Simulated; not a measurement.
# C₂H₄O₂: geometry and frequencies at several levels

Wanted for C₂H₄O₂: geometry and frequencies at several levels.

Method: the levels named in each step.

**1. The structure to begin with**

Bond lengths: O1–C2 1.197 Å, C2–C3 1.509 Å, C3–O4 1.402 Å, C2–H5 1.109 Å, C3–H6 1.095 Å, C3–H7 1.100 Å, O4–H8 0.964 Å. Angles: O1–C2–C3 125.0°, O1–C2–H5 121.9°, C3–C2–H5 113.1°, C2–C3–O4 113.7°, C2–C3–H6 108.0°, C2–C3–H7 109.2°, O4–C3–H6 106.1°, O4–C3–H7 112.1°, H6–C3–H7 107.4°, C3–O4–H8 109.7°.

Structure file:

```xyz
8

O     1.7277   -0.5265   -0.0588
C     0.7384    0.1415   -0.1466
C    -0.6669   -0.3570    0.0868
O    -1.6363    0.6552    0.0628
H     0.7796    1.2157   -0.4187
H    -0.9229   -1.0433   -0.7277
H    -0.6944   -0.9334    1.0236
H    -1.4656    1.2856    0.7715
```

**2. A rough first relaxation, PBE-D4/def2-SVP**

Input file input.yaml:

```yaml
crystal:
  periodic: [false, false, false]
  atoms:
    - { symbol: O, position_ang: [1.7277, -0.52648, -0.05881] }
    - { symbol: C, position_ang: [0.73838, 0.14149, -0.1466] }
    - { symbol: C, position_ang: [-0.66689, -0.35701, 0.08685] }
    - { symbol: O, position_ang: [-1.63626, 0.65522, 0.0628] }
    - { symbol: H, position_ang: [0.77958, 1.21573, -0.4187] }
    - { symbol: H, position_ang: [-0.92291, -1.04334, -0.72767] }
    - { symbol: H, position_ang: [-0.69444, -0.9334, 1.02357] }
    - { symbol: H, position_ang: [-1.46557, 1.28561, 0.77155] }
basis:
  gaussian: { orbitals: def2-SVP }
hamiltonian:
  xc: pbe
  dispersion: d4
relax:
  f_tol: 0.03
  max_steps: 200
```

Command:

```console
$ dft run input.yaml --threads 2 --pin off --max-ram 5120MiB --backend cpu --events-out ev --progress --plain --runs-dir out
```

After this run come: Relaxation, HF/STO-3G; Frequencies, HF/STO-3G; Relaxation, HF/6-31G*; Frequencies, HF/6-31G*; Relaxation, LDA/def2-SVP; Frequencies, LDA/def2-SVP; Relaxation, PBE-D4/def2-SVP; Frequencies, PBE-D4/def2-SVP; Relaxation, PBE0-D4/def2-TZVPP; Relaxation, MP2/def2-TZVPP.

Before running it: what results should come out? Wanted: O1–C2 at MP2/def2-TZVPP; C2–C3 at MP2/def2-TZVPP; C3–O4 at MP2/def2-TZVPP; frequencies at PBE-D4/def2-SVP.

**Answer**, as computed:

| quantity | value |
| --- | --- |
| O1–C2 at MP2/def2-TZVPP | 1.212 Å |
| C2–C3 at MP2/def2-TZVPP | 1.513 Å |
| C3–O4 at MP2/def2-TZVPP | 1.415 Å |
| frequencies at PBE-D4/def2-SVP | 97 to 3707 cm⁻¹ |

The O–C distance spreads over 0.030 Å, from HF/6-31G* (shortest) to HF/STO-3G. Against the measured dipole moment of C2H4O2, 2.34 D (quoted in “Molecular Recognition in Glycolaldehyde, the Simplest Sugar: Two Isolated Hydrogen Bonds Win Over One Cooperative Pair”, 2012, pmc:3922484), the calculated 1.68 D is off by -28.4 %. So large a miss can be the level of theory's own, or it may mean another phase, state or a wrong row. That is MP2/def2-TZVPP. No mode is imaginary, so the geometry is a minimum.

**Sources of the measured values.**

Glycolaldehyde, HOCH₂–CHO, is held in its most stable form by an internal hydrogen bond from the hydroxyl group to the carbonyl oxygen, which closes a five-membered ring with a planar heavy-atom frame.

The geometry is probed most sharply by the rotational constants of four deuterated species, obtained by submillimetre-wave spectroscopy of the gas at room temperature and about 1.5 Pa. In the ground vibrational state, A, B and C are 17490.682, 6499.726 and 4882.948 MHz for CH₂OD–CHO; 16987.804, 6385.431 and 4843.812 MHz for CHDOH–CHO; 17150.997, 6362.875 and 4778.922 MHz for CH₂OH–CDO; and 15862.454, 6233.231 and 4663.584 MHz for CHDOH–CDO [1]. The fit uncertainties are about 0.0002 MHz or less [1]. The differences between the sets are isotopic, so each must be compared with a calculation using the matching masses. In the CHD species, either position of the deuterium gives the same constants, since the two forms are mirror images. Vibrational averaging separates all these constants from equilibrium ones by far more than the fit uncertainties, typically by up to about 1%.

The charge distribution is represented by a total dipole moment of 2.34 ± 0.01 D for the monomer, a microwave value quoted from earlier work [2].

The hydrogen bond shows directly in the O–H stretching fundamental, at 3549 cm⁻¹ in the infrared spectrum of the monomer cooled in a supersonic helium expansion [2]. At low concentration this is the only peak seen in that region, dimer peaks appearing at lower wavenumber as the concentration rises [2]. Anharmonicity places the fundamental roughly 5% below a harmonic wavenumber.

The soft motions of the ring are known from microwave estimates, also quoted from earlier work: 195 ± 30 cm⁻¹ for the puckering mode ν₁₈ (A″), 260 ± 40 cm⁻¹ for the hydrogen-bond breathing mode ν₁₂ (A′), and about 313 cm⁻¹ for ν₁₇ (A″), the mode closest to a hydrogen-bond libration [2]. The error ranges of the first two just overlap.

Sources

[1] "The submillimeter spectrum of deuterated glycolaldehydes" (2012, arXiv:1203.0899)
[2] "Molecular Recognition in Glycolaldehyde, the Simplest Sugar: Two Isolated Hydrogen Bonds Win Over One Cooperative Pair" (2012, doi:10.1002/open.201200031)

From “Molecular Recognition in Glycolaldehyde, the Simplest Sugar: Two Isolated Hydrogen Bonds Win Over One Cooperative Pair”, 2012, pmc:3922484, for the gas of C2H4O2: dipole moment 2.34 ± 0.01 D.

Time and hardware: 11 timed runs behind this (inputs of 8 atoms) took 27 s to 8.5 min of wall time each (median 2 min), on 2 threads of Intel Xeon at 2.5 GHz (Skylake/Cascade Lake). For example: PBE-D4/def2-SVP relaxation, 27 s; LDA/def2-SVP relaxation, 51 s; LDA/def2-SVP vibrational analysis, 2.3 min; PBE-D4/def2-SVP vibrational analysis, 3 min; PBE0-D4/def2-TZVPP relaxation, 4.6 min; MP2/def2-TZVPP relaxation, 8.5 min. The times give a sense of scale, and aren't a controlled comparison. The hosts were shared with other jobs. The program was a development build.
